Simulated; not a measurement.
**Ladder of methods for the band gap of rutile GeO2**

Reference value: 4.68 eV (measured, temperature not stated, not corrected to a static lattice, direct (forbidden), UV absorption; as tabulated in Mengle et al. (2019), arXiv:1905.10301).

```tsv
level (code)	value (eV)	cell (Å³/atom)	difference (eV)
LDA+SOC	1.81 (direct)	9.23	-2.87
revPBE	1.10 (direct)	9.93	-3.58
PBE-D4	1.44 (direct)	9.55	-3.24
r²SCAN+rVV10	2.57 (direct)	9.25	-2.11
B3LYP (VWN-RPA form)	4.07 (direct)	9.23	-0.61
PBE0+SOC	4.59 (direct)	9.23	-0.09
Hartree–Fock	13.74 (direct)	9.23	+9.06
G0W0@HSE06+SOC	5.04	9.26	+0.36
G0W0@PBE+SOC	4.07	9.26	-0.61
```

Once the reference is moved by up to 0.33 eV (a margin picked here for doubts on the reference and the settings, and for temperature and zero-point motion) and values within 0.03 eV count as equal, the nearest can be PBE0+SOC (-0.09 eV) or G0W0@HSE06+SOC (+0.36 eV). Among them Hartree–Fock (+9.06 eV) misses by most. Within 1 eV: B3LYP (VWN-RPA form), PBE0+SOC, G0W0@HSE06+SOC, G0W0@PBE+SOC.

Semilocal Kohn–Sham gaps run low as a rule, and all computed gaps are for a static lattice, while measured ones hold electron–phonon shifts unless said otherwise. Spin–orbit coupling is included only where a level's name says +SOC; with heavier elements it mostly lowers gaps and can invert bands.  G0W0@HSE06+SOC, G0W0@PBE+SOC: filled d or f shells below the valence bands can shift G0W0 gaps through exchange with them, which wasn't tested here. G0W0@HSE06+SOC: GW on a hybrid start was not checked against another program. G0W0@HSE06+SOC, G0W0@PBE+SOC: spin–orbit coupling enters as the shift of the gap found with a semilocal functional. Values are at the measured cell (atoms relaxed with PBEsol); both G0W0 levels at another measured cell, with its published atom positions; revPBE at the level's own equilibrium cell; PBE-D4 at the level's own equilibrium cell; r²SCAN+rVV10 at the level's own equilibrium cell. Cutoffs and k meshes differ between the levels. The program's density-functional and Hartree–Fock values are scalar-relativistic unless marked +SOC, with PAW data made under PBE.

Differences are worked out from the printed values.

The program is an electronic-structure code.
